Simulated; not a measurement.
# BH₄ (doublet): one geometry, many settings at distance B1–H4 along a hydrogen transfer = 1.493 Å

Aim: run BH₄ (doublet) at one geometry under a spread of methods and options, and see what each costs and gives.

Program: an electronic-structure code, Gaussian basis. Level of theory: the settings change from run to run. These are calculated values, not measurements.

7 further runs of the same task are left out: 4 that didn't finish, 3 set aside as unsound or not needed.

## Step 1: What is computed

The geometry derives from fragments relaxed apart (PBE0/def2-TZVP) and kept rigid, so it is no stationary point. A hydrogen atom is moved between rigid fragments.

5 atoms, charge 0, spin multiplicity 2.

Atoms are counted from 1 here; the program's logs count them from 0.

Bond lengths: B1–H2 1.193 Å, B1–H3 1.193 Å. Angles: H2–B1–H3 120.0°.

## Step 2: NEVPT4(SD)(3,3)/STO-3G

in.yaml

```yaml
crystal:
  periodic: [false, false, false]
  atoms:
    - {symbol: B, position_ang: [-0.187598, 0.000000, 0.000000]}
    - {symbol: H, position_ang: [-0.784331, 1.033571, 0.000000]}
    - {symbol: H, position_ang: [-0.784331, -1.033571, 0.000000]}
    - {symbol: H, position_ang: [1.305402, 0.000000, 0.000000]}
    - {symbol: H, position_ang: [2.275402, 0.000000, 0.000000]}
basis:
  gaussian: {orbitals: STO-3G}
magnetization: {spin_polarized: false, initial_magnetization: 1}
correlation: {method: fic_nevpt4_sd, electrons: valence, active_space: {window: {electrons: 3, orbitals: 3}, states: [{multiplicity: 2, weights: [0.5, 0.5, 1, 0.5]}, {multiplicity: 4, weights: [1]}], root: 3}}
```

Launch:

```sh
> dft run in.yaml --threads 1 --pin off --events-out ev --progress --plain --max-ram 2393MiB
```

Standard output:

```text
Functional definition: HF
  name "HF"
  cite "Fock, Z. Phys. 61, 126 (1930) doi:10.1007/BF01340294"
  parent pbe
  exchange = exact_x
  correlation = 0
125 factors; integrals over basis functions are off by at most 2.0e-8 eV
mean field evaluation 1: about -719.5619 eV, gradient 1.0e1 eV
mean field evaluation 2: about -719.5793 eV, gradient 1.0e1 eV
mean field evaluation 4: about -720.4905 eV, gradient 8.3e-1 eV
mean field evaluation 8: about -720.4961 eV, gradient 6.5e-4 eV
mean field -720.49608941 eV, -26.4777429160 hartree, gradient 2.8e-6 eV, S^2 0.750000; 0 other end points of the search recorded, 0 dependent functions left out
reference -720.49608941 eV, -26.4777429160 hartree; 5, 4 occupied and 4, 5 virtual orbitals, 125 factors
state -720.22049376 eV, -26.4676149627 hartree
state -717.88452948 eV, -26.3817698589 hartree
state -712.74857013 eV, -26.1930268340 hartree
state -711.68719671 eV, -26.1540220801 hartree
state -720.22049376 eV, -26.4676149627 hartree; corrected -722.46551650 eV, -26.5501180266 hartree
state -717.88452948 eV, -26.3817698589 hartree; corrected -720.56867113 eV, -26.4804102450 hartree
state -712.74857013 eV, -26.1930268340 hartree; corrected -715.15356505 eV, -26.2814087669 hartree
state -711.68719671 eV, -26.1540220801 hartree; corrected -713.91229172 eV, -26.2357928136 hartree
state -714.02315419 eV, -26.2398669341 hartree
state -714.02315419 eV, -26.2398669341 hartree; corrected -715.99806089 eV, -26.3124434169 hartree
Total energy: -713.91229172 eV, -26.2357928136 hartree
```

Wall time 0.24 s (1 thread of Arm Neoverse V2, shared host).


## Step 3: HF/6-31G

Changes to in.yaml since step 2:

```diff
@@ -9,4 +9,5 @@
 basis:
-  gaussian: {orbitals: STO-3G}
+  gaussian: {orbitals: 6-31G}
 magnetization: {spin_polarized: false, initial_magnetization: 1}
-correlation: {method: fic_nevpt4_sd, electrons: valence, active_space: {window: {electrons: 3, orbitals: 3}, states: [{multiplicity: 2, weights: [0.5, 0.5, 1, 0.5]}, {multiplicity: 4, weights: [1]}], root: 3}}
+hamiltonian: {xc: hf}
+output: {orbitals: {seedname: orbitals}}
```

The command is unchanged.

Standard output:

```text
Functional definition: HF
  name "HF"
  cite "Fock, Z. Phys. 61, 126 (1930) doi:10.1007/BF01340294"
  parent pbe
  exchange = exact_x
  correlation = 0
254 factors; integrals over basis functions are off by at most 5.1e-4 eV
mean field evaluation 1: about -729.4327 eV, gradient 8.9e0 eV
mean field evaluation 2: about -729.4286 eV, gradient 8.9e0 eV
mean field evaluation 4: about -730.0110 eV, gradient 7.5e-1 eV
mean field evaluation 8: about -730.0210 eV, gradient 4.2e-2 eV
mean field -730.02106383 eV, -26.8277792698 hartree, gradient 2.1e-5 eV, S^2 0.750000; 0 other end points of the search recorded, 0 dependent functions left out
reference -730.02106383 eV, -26.8277792698 hartree; 5, 4 occupied and 12, 13 virtual orbitals, 254 factors
Total energy: -730.02106383 eV, -26.8277792698 hartree
```

It took 0.06 s on 1 thread of Arm Neoverse V2, shared host.

## Step 4: CASSCF(3,4)/6-31G*

Changes to in.yaml since step 3:

```diff
@@ -9,5 +9,4 @@
 basis:
-  gaussian: {orbitals: 6-31G}
+  gaussian: {orbitals: "6-31G*"}
 magnetization: {spin_polarized: false, initial_magnetization: 1}
-hamiltonian: {xc: hf}
-output: {orbitals: {seedname: orbitals}}
+correlation: {active_space: {window: {electrons: 3, orbitals: 4}}}
```

The command is unchanged.

Standard output:

```text
Functional definition: HF
  name "HF"
  cite "Fock, Z. Phys. 61, 126 (1930) doi:10.1007/BF01340294"
  parent pbe
  exchange = exact_x
  correlation = 0
267 factors; integrals over basis functions are off by at most 1.0e-3 eV
mean field evaluation 1: about -729.6911 eV, gradient 9.6e0 eV
mean field evaluation 2: about -729.6915 eV, gradient 9.6e0 eV
mean field evaluation 4: about -730.3206 eV, gradient 8.2e-1 eV
mean field evaluation 8: about -730.3314 eV, gradient 9.8e-3 eV
mean field -730.33135690 eV, -26.8391823296 hartree, gradient 7.8e-7 eV, S^2 0.750000; 0 other end points of the search recorded, 0 dependent functions left out
reference -730.33135690 eV, -26.8391823296 hartree; 5, 4 occupied and 18, 19 virtual orbitals, 267 factors
state -731.18686839 eV, -26.8706217969 hartree
Total energy: -731.18686839 eV, -26.8706217969 hartree
```

It took 0.18 s on 1 thread of Arm Neoverse V2, shared host.

From the report: 24 determinants; active occupations 1.96, 1.00, 0.03, 0.00.

## Step 5: CCSD(T) on ROHF/6-31G

Changes to in.yaml since step 4:

```diff
@@ -9,4 +9,4 @@
 basis:
-  gaussian: {orbitals: "6-31G*"}
+  gaussian: {orbitals: 6-31G}
 magnetization: {spin_polarized: false, initial_magnetization: 1}
-correlation: {active_space: {window: {electrons: 3, orbitals: 4}}}
+correlation: {method: ccsd_t, electrons: valence}
```

The command is unchanged.

Standard output (excerpt; [...] marks lines left out):

```text
Functional definition: HF
  name "HF"
  cite "Fock, Z. Phys. 61, 126 (1930) doi:10.1007/BF01340294"
  parent pbe
[...]
254 factors; integrals over basis functions are off by at most 5.1e-4 eV
[...]
mean field -730.02106383 eV, -26.8277792698 hartree, gradient 8.5e-7 eV, S^2 0.750000; 1 other end points of the search recorded, 0 dependent functions left out
determinant -730.02106383 eV, -26.8277792698 hartree, with singles and doubles -732.47487480 eV, -26.9179551596 hartree
determinant -728.52173380 eV, -26.7726799075 hartree, with singles and doubles -731.18443611 eV, -26.8705324126 hartree
1 core orbitals not correlated: weight in the atoms' cores, before any rotation towards them, 1.000 or more for the frozen orbitals, at most 0.000 for the correlated occupied ones
reference -730.02106383 eV, -26.8277792698 hartree; 4, 3 occupied and 12, 13 virtual orbitals, 254 factors
second order -1.72446284 eV of doubles, -0.12543398 eV of singles
cycle   1  -2.45392291 eV  change   -1.1e-4 eV  update   1.8e-4
[...]
cycle   6  -2.45399423 eV  change   -3.6e-6 eV  update   7.9e-7
perturbative correction -0.03143062 eV, -0.0011550539 hartree
Total energy: -732.50648868 eV, -26.9191169482 hartree
```

Wall time 0.27 s (1 thread of Arm Neoverse V2, shared host).

From the report: correlation -2.4854 eV; T1 0.023; largest double amplitude 0.06.

## Step 6: All runs side by side

Where basis and cores are those of an earlier FCI/6-31G run (-732.5181 eV), and the state is the same kind, the miss against it is given.

```
                                                level  correlated  functions  energy (eV)  from FCI (meV)    time
NEVPT4(SD)(3,3)/STO-3G (excited root 3 of an average)     valence          9    -713.9123                  0.24 s
                                             HF/6-31G                     17    -730.0211          2497.0  0.06 s
                                   CASSCF(3,4)/6-31G*                     23    -731.1869                  0.18 s
                                CCSD(T) on ROHF/6-31G     valence         17    -732.5065            11.6  0.27 s
```

## Step 7: Results

| quantity | value |
| --- | --- |
| runs | 4 |
| quickest | HF/6-31G, 0.06 s |
| slowest | CCSD(T) on ROHF/6-31G, 0.27 s |

In words: Total energies in different bases, with other cores or another treatment of relativity can't be set against each other. CCSD(T) on ROHF/6-31G took 5 times as long as HF/6-31G; the jobs differ in more than the method. Hartree-Fock, CASSCF and CASCI lack dynamic correlation by design.
